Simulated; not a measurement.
In r²SCAN (plane waves, PAW), Ru in the hcp (Mg type) structure (P6_3/mmc) relaxes to a = 2.705 Å, c = 4.266 Å. Ru has 12 nearest neighbours from 2.64 Å (anticuboctahedral).

Electronic character: metallic (no gap).

Measured, for comparison: V (Å³/atom) 13.45 [static lattice; 0 K; as given in K. Lejaeghere, V. Van Speybroeck, G. Van Oost et al., Critical reviews in solid state and materials sciences (2013), arXiv:1204.2733] against 13.51. The calculation is for a static lattice.

The r²SCAN relaxation kept the symmetry of its start. The run is not spin-polarised. Axis ratios of metals converge slowly with the k-mesh, so a and c are less sure than the volume. Scalar-relativistic: spin–orbit coupling is off unless named, which matters more the heavier the elements.

Potentials: the earlier of the program's two PAW sets. The files were generated under PBE; for other functionals the program regenerates the frozen cores, and for LDA and PBEsol the local potential too.
